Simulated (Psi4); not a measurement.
# C3H6S (propylene sulfide): a chain of runs, part 2 of 2

Psi4 1.11. Earlier steps stand in the parts before.

### 3 Vibrational wavenumbers at HF/6-31G(d,p) (Cartesian functions) (run 2)

input.in reads:

```
memory 1600 mb

molecule {
  C     -1.56770923     1.81634428    -0.03129575
  C      0.14516498    -0.18072018    -1.13598996
  C      1.58841496    -1.88881717     0.51860888
  S     -0.93628182    -3.44755965    -1.19934681
  H     -3.03051977     2.34286166    -1.36492839
  H     -2.47086415     1.14339391     1.67876655
  H     -0.47669286     3.49771487     0.41987258
  H      1.07436977     0.36024038    -2.86408025
  H      1.29953442    -1.74320810     2.52621801
  H      3.46938788    -2.42544647    -0.03227841
  units bohr
  symmetry c1
}

set {
  basis 6-31G**
  reference rhf
  t 298.15
  rotational_symmetry_number 1
  scf_type pk
}

E, wfn = frequency("scf", return_wfn=True)
```

Run with:

```bash
$ psi4 -i input.in -o input.out -n 1
```

input.out:

```text
Psi4 1.11 release

gradient() will perform analytic gradient computation.

   => Loading Basis Set <=

    Name: 6-31G**
    Role: ORBITAL
    Keyword: BASIS

         ---------------------------------------------------------
                                   SCF
                              RHF Reference
                        1 Threads,   1525 MiB Core
         ---------------------------------------------------------

  ==> Geometry <==

    Molecular point group: c1
    Full point group: C1

    Geometry (in Bohr), charge = 0, multiplicity = 1:

       Center              X                  Y                   Z               Mass
    ------------   -----------------  -----------------  -----------------  -----------------
         C           -1.188343772930     3.303307120550     0.586968415735    12.000000000000
         C            0.524530437070     1.306242660550    -0.517725794265    12.000000000000
         C            1.967780417070    -0.401854329450     1.136873045735    12.000000000000
[... 6 lines of this table left out ...]
         H            3.848753337070    -0.938483629450     0.585985755735     1.007825032230

  Running in c1 symmetry.

  Rotational constants: A =      0.39472  B =      0.16166  C =      0.13142 [cm^-1]
  Rotational constants: A =  11833.43980  B =   4846.30524  C =   3939.84937 [MHz]
  Nuclear repulsion =  160.612472171527514

  Charge       = 0
  Multiplicity = 1
  Electrons    = 40
  Nalpha       = 20
  Nbeta        = 20

  ==> Algorithm <==

  SCF Algorithm Type is PK.
  DIIS enabled.
  MOM disabled.
  Fractional occupation disabled.
  Guess Type is SAD.
  Energy threshold   = 1.00e-08
  Density threshold  = 1.00e-08
  Integral threshold = 1.00e-12

  ==> Primary Basis <==

  Basis Set: 6-31G**
    Blend: 6-31G**
    Number of shells: 44
    Number of basis functions: 94
    Number of Cartesian functions: 94
    Spherical Harmonics?: false
    Max angular momentum: 2

  ==> Integral Setup <==

  Using in-core PK algorithm.
   Calculation information:
      Number of atoms:                  10
      Number of AO shells:              44
      Number of primitives:            102
      Number of atomic orbitals:        94
      Number of basis functions:        94

      Integral cutoff                 1.00e-12
      Number of threads:                 1

  Performing in-core PK
  Using 19940690 doubles for integral storage.
  We computed 460307 shell quartets total.
  Whereas there are 490545 unique shell quartets.

  ==> DiskJK: Disk-Based J/K Matrices <==

    J tasked:                  Yes
    K tasked:                  Yes
    wK tasked:                  No
    Memory [MiB]:             1144
    Schwarz Cutoff:          1E-12

  Minimum eigenvalue in the overlap matrix is 5.2363179448E-03.
  Reciprocal condition number of the overlap matrix is 7.1877461506E-04.
    Using symmetric orthogonalization.

  ==> Pre-Iterations <==

  SCF Guess: Superposition of Atomic Densities via on-the-fly atomic UHF (no occupation information).

   -------------------------
    Irrep   Nso     Nmo
   -------------------------
     A         94      94
   -------------------------
    Total      94      94
   -------------------------

  ==> Iterations <==

                        Total Energy        Delta E     RMS |[F,P]|

   @RHF iter SAD:  -514.18137814037220   -5.14181e+02   0.00000e+00
   @RHF iter   1:  -514.53515094451973   -3.53773e-01   3.08789e-03 DIIS/ADIIS
   @RHF iter   2:  -514.58939626094411   -5.42453e-02   1.05093e-03 DIIS/ADIIS
   @RHF iter   3:  -514.59472952286842   -5.33326e-03   3.00835e-04 DIIS/ADIIS
   @RHF iter   4:  -514.59541191745348   -6.82395e-04   8.23626e-05 DIIS
   @RHF iter   5:  -514.59545201544233   -4.00980e-05   2.38940e-05 DIIS
   @RHF iter   6:  -514.59545581683437   -3.80139e-06   4.94362e-06 DIIS
   @RHF iter   7:  -514.59545614188835   -3.25054e-07   1.81794e-06 DIIS
   @RHF iter   8:  -514.59545618524794   -4.33596e-08   6.78520e-07 DIIS
   @RHF iter   9:  -514.59545619271114   -7.46320e-09   1.72185e-07 DIIS
   @RHF iter  10:  -514.59545619321489   -5.03746e-10   5.59255e-08 DIIS
   @RHF iter  11:  -514.59545619324945   -3.45608e-11   1.43636e-08 DIIS
   @RHF iter  12:  -514.59545619325388   -4.43379e-12   4.45377e-09 DIIS
  Energy and wave function converged.

  ==> Post-Iterations <==

    Orbital Energies [Eh]
    ---------------------

    Doubly Occupied:

       1A    -91.925266     2A    -11.278840     3A    -11.269569
       4A    -11.230604     5A     -8.936164     6A     -6.619028
       7A     -6.617036     8A     -6.614797     9A     -1.155447
      10A     -0.981296    11A     -0.836430    12A     -0.794559
      13A     -0.666044    14A     -0.607766    15A     -0.579978
      16A     -0.548082    17A     -0.521350    18A     -0.429258
      19A     -0.410899    20A     -0.339556

    Virtual:

      21A      0.165427    22A      0.215017    23A      0.252400
      24A      0.265051    25A      0.279377    26A      0.313278
      27A      0.319480    28A      0.327573    29A      0.391844
[... 21 lines of this table left out ...]
      93A      4.836058    94A      4.990332

    Final Occupation by Irrep:
              A
    DOCC [    20 ]
    NA   [    20 ]
    NB   [    20 ]

  @RHF Final Energy:  -514.59545619325388

   => Energetics <=

    Nuclear Repulsion Energy =            160.6124721715275143
    One-Electron Energy =               -1025.6919195324744578
    Two-Electron Energy =                 350.4839911676930910
    Total Energy =                       -514.5954561932537672

Computation Completed

Properties will be evaluated at   0.000000,   0.000000,   0.000000 [a0]

Properties computed using the SCF density matrix

 Multipole Moments:

 ------------------------------------------------------------------------------------
     Multipole            Electronic (a.u.)      Nuclear  (a.u.)        Total (a.u.)
 ------------------------------------------------------------------------------------

 L = 1.  Multiply by 2.5417464519 to convert [e a0] to [Debye]
 Dipole X            :         -0.5720027            1.0545487            0.4825460
 Dipole Y            :         -5.1730344            5.9739571            0.8009227
 Dipole Z            :         -1.7473934            2.0125268            0.2651334
 Magnitude           :                                                    0.9719175

 ------------------------------------------------------------------------------------

	total time  =          4 seconds =       0.07 minutes

         ------------------------------------------------------------
                                   SCF GRAD
         ------------------------------------------------------------

  ==> Geometry <==

    Molecular point group: c1
    Full point group: C1

    Geometry (in Bohr), charge = 0, multiplicity = 1:

       Center              X                  Y                   Z               Mass
    ------------   -----------------  -----------------  -----------------  -----------------
         C           -1.188343772930     3.303307120550     0.586968415735    12.000000000000
         C            0.524530437070     1.306242660550    -0.517725794265    12.000000000000
         C            1.967780417070    -0.401854329450     1.136873045735    12.000000000000
[... 6 lines of this table left out ...]
         H            3.848753337070    -0.938483629450     0.585985755735     1.007825032230

  Nuclear repulsion =  160.612472171527514

  ==> Basis Set <==

  Basis Set: 6-31G**
    Blend: 6-31G**
    Number of shells: 44
    Number of basis functions: 94
    Number of Cartesian functions: 94
    Spherical Harmonics?: false
    Max angular momentum: 2

  ==> DirectJKGrad: Integral-Direct SCF Gradients <==

    Gradient:                    1
    J tasked:                  Yes
    K tasked:                  Yes
    wK tasked:                  No
    Integrals threads:           1
    Schwarz Cutoff:          1E-12

  -Total Gradient:
     Atom            X                  Y                   Z
    ------   -----------------  -----------------  -----------------
       1       -0.000004911217    -0.000004144397    -0.000013553048
       2        0.000028135114     0.000090075325    -0.000002868573
       3        0.000030086620     0.000049777914     0.000008684253
[... 6 lines of this table left out ...]
      10       -0.000012238569     0.000008508657     0.000003024888

	total time  =          5 seconds =       0.08 minutes

  Based on options and gradient (rms=3.80E-05), recommend projecting translations and projecting rotations.
hessian() will perform analytic frequency computation.

   => Loading Basis Set <=

    Name: 6-31G**
    Role: ORBITAL
    Keyword: BASIS

         ---------------------------------------------------------
                                   SCF
                              RHF Reference
                        1 Threads,   1525 MiB Core
         ---------------------------------------------------------

  ==> Geometry <==

    Molecular point group: c1
    Full point group: C1

    Geometry (in Bohr), charge = 0, multiplicity = 1:

       Center              X                  Y                   Z               Mass
    ------------   -----------------  -----------------  -----------------  -----------------
         C           -1.188343772930     3.303307120550     0.586968415735    12.000000000000
         C            0.524530437070     1.306242660550    -0.517725794265    12.000000000000
         C            1.967780417070    -0.401854329450     1.136873045735    12.000000000000
[... 6 lines of this table left out ...]
         H            3.848753337070    -0.938483629450     0.585985755735     1.007825032230

  Running in c1 symmetry.

  Rotational constants: A =      0.39472  B =      0.16166  C =      0.13142 [cm^-1]
  Rotational constants: A =  11833.43980  B =   4846.30524  C =   3939.84937 [MHz]
  Nuclear repulsion =  160.612472171527514

  Charge       = 0
  Multiplicity = 1
  Electrons    = 40
  Nalpha       = 20
  Nbeta        = 20

  ==> Algorithm <==

  SCF Algorithm Type is PK.
  DIIS enabled.
  MOM disabled.
  Fractional occupation disabled.
  Guess Type is SAD.
  Energy threshold   = 1.00e-08
  Density threshold  = 1.00e-08
  Integral threshold = 1.00e-12

  ==> Primary Basis <==

  Basis Set: 6-31G**
    Blend: 6-31G**
    Number of shells: 44
    Number of basis functions: 94
    Number of Cartesian functions: 94
    Spherical Harmonics?: false
    Max angular momentum: 2

  ==> Integral Setup <==

  Using in-core PK algorithm.
   Calculation information:
      Number of atoms:                  10
      Number of AO shells:              44
      Number of primitives:            102
      Number of atomic orbitals:        94
      Number of basis functions:        94

      Integral cutoff                 1.00e-12
      Number of threads:                 1

  Performing in-core PK
  Using 19940690 doubles for integral storage.
  We computed 460307 shell quartets total.
  Whereas there are 490545 unique shell quartets.

  ==> DiskJK: Disk-Based J/K Matrices <==

    J tasked:                  Yes
    K tasked:                  Yes
    wK tasked:                  No
    Memory [MiB]:             1144
    Schwarz Cutoff:          1E-12

  Minimum eigenvalue in the overlap matrix is 5.2363179448E-03.
  Reciprocal condition number of the overlap matrix is 7.1877461506E-04.
    Using symmetric orthogonalization.

  ==> Pre-Iterations <==

  SCF Guess: Superposition of Atomic Densities via on-the-fly atomic UHF (no occupation information).

   -------------------------
    Irrep   Nso     Nmo
   -------------------------
     A         94      94
   -------------------------
    Total      94      94
   -------------------------

  ==> Iterations <==

                        Total Energy        Delta E     RMS |[F,P]|

   @RHF iter SAD:  -514.18137814037220   -5.14181e+02   0.00000e+00
   @RHF iter   1:  -514.53515094452041   -3.53773e-01   3.08789e-03 DIIS/ADIIS
   @RHF iter   2:  -514.58939626094400   -5.42453e-02   1.05093e-03 DIIS/ADIIS
   @RHF iter   3:  -514.59472952286819   -5.33326e-03   3.00835e-04 DIIS/ADIIS
   @RHF iter   4:  -514.59541191745404   -6.82395e-04   8.23626e-05 DIIS
   @RHF iter   5:  -514.59545201544267   -4.00980e-05   2.38940e-05 DIIS
   @RHF iter   6:  -514.59545581683471   -3.80139e-06   4.94362e-06 DIIS
   @RHF iter   7:  -514.59545614188846   -3.25054e-07   1.81794e-06 DIIS
   @RHF iter   8:  -514.59545618524862   -4.33602e-08   6.78520e-07 DIIS
   @RHF iter   9:  -514.59545619271171   -7.46309e-09   1.72185e-07 DIIS
[... cut ...]
   19     0.19758547526827    -0.13847619420704    -0.04028915541835    -0.01367755266395     0.01742949634379
   20    -0.12998278747506     0.06340474912750    -0.06096204115407    -0.02158740825123     0.00064151403306
   21    -0.03638562420316    -0.05823651201147     0.26113873177856    -0.00840306976847     0.00229215461745
[... 8 lines of this table left out ...]
   30    -0.00002756517527    -0.00008584737624     0.00015167456489    -0.00535487061997     0.00060982244665

                 6                   7                   8                   9                  10

    1     0.07737474120072    -0.00580686683362    -0.00362061852984     0.01438522642960    -0.01846428863535
    2    -0.08765464782539    -0.01843985555548     0.00388113621480    -0.01589806787932     0.02686776051651
    3     0.19499466968871    -0.01090481846774     0.01327933140889    -0.01282538447808     0.00750217500040
[... 26 lines of this table left out ...]
   30    -0.00770465842140     0.07943005621695    -0.02294738954769     0.27054264905034     0.00446288754248

                11                  12                  13                  14                  15

    1    -0.00661078628138    -0.00088485154274     0.11642141402911     0.06083509145204    -0.15392128449575
    2     0.01740119579884    -0.00595669999622     0.06480880243353     0.26368322528611     0.06062679309528
    3     0.00482602665113    -0.01837994410607    -0.14549469661476     0.05406277895050     0.15782485160328
[... 26 lines of this table left out ...]
   30     0.00421244907888    -0.00346335042061     0.00003044299514     0.00000640910240    -0.00000159630285

                16                  17                  18                  19                  20

    1     0.21965193523930    -0.05113241651865     0.12623604559482     0.19758547526827    -0.12998278747506
    2    -0.04390595371338     0.26004239345797     0.07954644800849    -0.13847619420704     0.06340474912750
    3     0.12138697744549     0.08868577239644     0.06258305630643    -0.04028915541835    -0.06096204115407
[... 26 lines of this table left out ...]
   30     0.00004447050496    -0.00002136101268     0.00002169680093     0.00001370395479    -0.00000974964716

                21                  22                  23                  24                  25

    1    -0.03638562420316    -0.00303155510037     0.00327503407029    -0.01581386544773     0.00074334620232
    2    -0.05823651201147    -0.01410769596900    -0.00934877118112     0.01952028793016    -0.00075118738397
    3     0.26113873177856    -0.00477048351941    -0.00569790831997    -0.00041545371955     0.00041075221852
[... 26 lines of this table left out ...]
   30     0.00004673628257     0.00076914856056    -0.00112753682745     0.00101756187221     0.00417208620750

                26                  27                  28                  29                  30

    1    -0.00138518563769     0.00236215189071    -0.00088231717868     0.00100600381327    -0.00002756517527
    2     0.00071327205565    -0.00210179140473     0.00090532549310    -0.00047892558013    -0.00008584737624
    3    -0.00070434843425     0.00160709880337     0.00011702639932     0.00017867397163     0.00015167456489
[... 26 lines of this table left out ...]
   30    -0.00064748507094     0.00213863454359    -0.08354036018714     0.02001068885422    -0.26274934796966

  Using in-core PK algorithm.
   Calculation information:
      Number of atoms:                  10
      Number of AO shells:              44
      Number of primitives:            102
      Number of atomic orbitals:        94
      Number of basis functions:        94

      Integral cutoff                 1.00e-12
      Number of threads:                 1

  Performing in-core PK
  Using 19940690 doubles for integral storage.
  We computed 460307 shell quartets total.
  Whereas there are 490545 unique shell quartets.

  ==> DiskJK: Disk-Based J/K Matrices <==

    J tasked:                  Yes
    K tasked:                  Yes
    wK tasked:                  No
    Memory [MiB]:             1373
    Schwarz Cutoff:          1E-12

   ==> Coupled-Perturbed RHF Solver <==

    Maxiter             =         100
    Convergence         =   1.000E-06
    Number of equations =          30
   -----------------------------------------------------
     Iter   Residual RMS      Max RMS  Remain  Time [s]
   -----------------------------------------------------
        1      5.059e-01    7.637e-01      30         9
        2      1.468e-01    1.856e-01      30        14
        3      4.295e-02    6.705e-02      30        19
        4      1.429e-02    2.239e-02      30        24
        5      4.777e-03    7.563e-03      30        29
        6      1.521e-03    2.264e-03      30        34
        7      5.084e-04    8.613e-04      30        39
```

Run time: 1.8 min. Hardware: 1 thread of Intel Xeon Platinum 8259CL at 2.50GHz (Skylake/Cascade Lake), shared host.

Time ran out before the run finished.

### 4 Results

The summary covers parts 1 to 2.

| quantity | value |
| --- | --- |
| run 1, HF/6-31G**: total energy at the end | -514.59533 Eh |
| run 1, HF/6-31G**: dipole moment | 2.47 D |
| run 1, HF/6-31G**: HOMO energy | -9.24 eV |
| run 1, HF/6-31G**: LUMO energy | 4.50 eV |
| run 1, HF/6-31G**: HOMO–LUMO gap | 13.74 eV |
| run 2, HF/6-31G** | no result (timeout) |

What this shows: The optimisation (run 1, HF/6-31G**) took 10 steps and changed the energy by -1.505 eV. At HF/6-31G**: Experiment gives 1.95 D for the dipole moment (NIST CCCBDB), so the computed value is 0.52 D (27 %) too high. 1 of the 2 runs did not end normally.
